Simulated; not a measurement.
# Al₂H₂ (triplet): trial inputs and their diagnosis at distance Al1–H3 = 2.881 Å

3 inputs are run for Al₂H₂ (triplet) as typed; the log has to tell whether the result can be used and what must change.

Method: the settings change from run to run; program: unnamed code, Gaussian basis.

15 further runs of the same task are left out: 9 that didn't finish, 6 set aside as unsound or not needed.

### 1 What is computed

The geometry derives from a PBE0/def2-TZVP stationary point (not a proven minimum). One bond is set to the value named and the two fragments are kept rigid.

4 atoms, charge 0, spin multiplicity 3.

Atoms are counted from 1 here; the program's logs count them from 0.

Bond lengths: Al1–Al2 2.300 Å, Al2–H4 1.575 Å. Angles: Al1–Al2–H4 180.0°.

### 2 Attempt 1

File in.yaml:

```yaml
crystal:
  periodic: [false, false, false]
  atoms:
    - {symbol: Al, position_ang: [0.000000, 0.000000, 0.823392]}
    - {symbol: Al, position_ang: [0.000000, 0.000000, -1.476620]}
    - {symbol: H, position_ang: [0.000000, 0.000000, 3.704392]}
    - {symbol: H, position_ang: [0.000000, 0.000000, -3.051163]}
basis:
  gaussian: {orbitals: 6-31G}
magnetization: {spin_polarized: true, initial_magnetization: 3}
hamiltonian: {xc: {name: B3LYP}}
correlation: {method: ccsdt_q_b, electrons: outside_noble_gas}
output: {forces: true}
```

Launch:

```sh
dft run in.yaml --threads 1 --pin off --events-out ev --progress --plain --max-ram 2393MiB
```

What it wrote:

```text
Error: a molecule whose nuclei and cores have a total charge of 28 cannot have a net charge of 0 together with 3 unpaired electrons
```

Run time: 0.03 s. Hardware: 1 thread of Arm Neoverse V2, shared host.

**Diagnosis.** The run was refused. The number of unpaired electrons doesn't fit the electron count. Fix: make charge and initial_magnetization agree.

### 3 Attempt 2

File in.yaml:

```yaml
crystal:
  periodic: [false, false, false]
  atoms:
    - {symbol: Al, position_ang: [0.000000, 0.000000, 0.823392]}
    - {symbol: Al, position_ang: [0.000000, 0.000000, -1.476620]}
    - {symbol: H, position_ang: [0.000000, 0.000000, 3.704392]}
    - {symbol: H, position_ang: [0.000000, 0.000000, -3.051163]}
basis:
  gaussian: {orbitals: 6-31G}
magnetization: {spin_polarized: false, initial_magnetization: 2}
hamiltonian: {pseudopotentials: {relativity: scalar}}
correlation: {method: ccsd_t, frozen_orbitals: {Al: 0}}
```

Launched as before.

What it wrote:

```text
Functional definition: HF
  name "HF"
  cite "Fock, Z. Phys. 61, 126 (1930) doi:10.1007/BF01340294"
  parent pbe
  exchange = exact_x
  correlation = 0
Error: "frozen_orbitals" has no count for H
```

Wall time 0.03 s (1 thread of Arm Neoverse V2, shared host).

Diagnosis: The run was refused. The frozen-orbital counts are incomplete or too large. To mend it, leave frozen_orbitals out, or give each element a count that its core has.

### 4 Attempt 3

File in.yaml:

```yaml
crystal:
  periodic: [false, false, false]
  atoms:
    - {symbol: Al, position_ang: [0.000000, 0.000000, 0.823392]}
    - {symbol: Al, position_ang: [0.000000, 0.000000, -1.476620]}
    - {symbol: H, position_ang: [0.000000, 0.000000, 3.704392]}
    - {symbol: H, position_ang: [0.000000, 0.000000, -3.051163]}
basis:
  gaussian: {orbitals: 6-31G}
magnetization: {spin_polarized: false, initial_magnetization: 2}
correlation: {method: fic_mrcisd_q, electrons: valence, active_space: {window: {electrons: 4, orbitals: 4}, states: [{multiplicity: 3, weights: [1, 1, 1, 1, 1, 1, 1, 1, 1, 1, 1, 1, 1, 1, 1, 1, 1, 1, 1, 1, 1, 1, 1, 1, 1, 1, 1, 1, 1, 1]}]}}
accuracy: high
```

The command is unchanged.

What it wrote:

```text
Functional definition: HF
  name "HF"
  cite "Fock, Z. Phys. 61, 126 (1930) doi:10.1007/BF01340294"
  parent pbe
  exchange = exact_x
  correlation = 0
622 factors; integrals over basis functions are off by at most 4.0e-9 eV
mean field evaluation 1: about -13188.5072 eV, gradient 1.0e1 eV
mean field evaluation 2: about -13188.5124 eV, gradient 1.0e1 eV
mean field evaluation 4: about -13190.5054 eV, gradient 2.8e0 eV
mean field evaluation 8: about -13191.0632 eV, gradient 3.4e-1 eV
mean field evaluation 16: about -13191.0653 eV, gradient 8.2e-9 eV
mean field evaluation 32: about -13188.3915 eV, gradient 2.1e-3 eV
mean field evaluation 64: about -13191.0653 eV, gradient 1.3e-5 eV
mean field evaluation 96: about -13189.7894 eV, gradient 2.5e0 eV
mean field -13191.06531445 eV, -484.7627090807 hartree, gradient 6.5e-8 eV, S^2 2.000000; 7 other end points of the search recorded, 0 dependent functions left out
reference -13191.06531445 eV, -484.7627090807 hartree; 15, 13 occupied and 15, 17 virtual orbitals, 622 factors
Error: 30 states are sought, and the space of determinants holds 15 states of this symmetry and spin
```

Run time: 0.79 s. Hardware: 1 thread of Arm Neoverse V2, shared host.

**Diagnosis.** The run stopped with an error. The list of states asked for (weights, spin or count) can't be met. To mend it, mend what the message names.

### 5 How the runs ended

```tsv
attempt	level	ended	cause	time
1	CCSDT(Q)/B/6-31G	refused	the number of unpaired electrons doesn't fit the electron count	0.03 s
2	CCSD(T) on ROHF/6-31G	refused	the frozen-orbital counts are incomplete or too large	0.03 s
3	MRCISD+Q(4,4)/6-31G	stopped by an error	the list of states asked for (weights, spin or count) can't be met	0.79 s
```

2 refused, 1 stopped by an error.
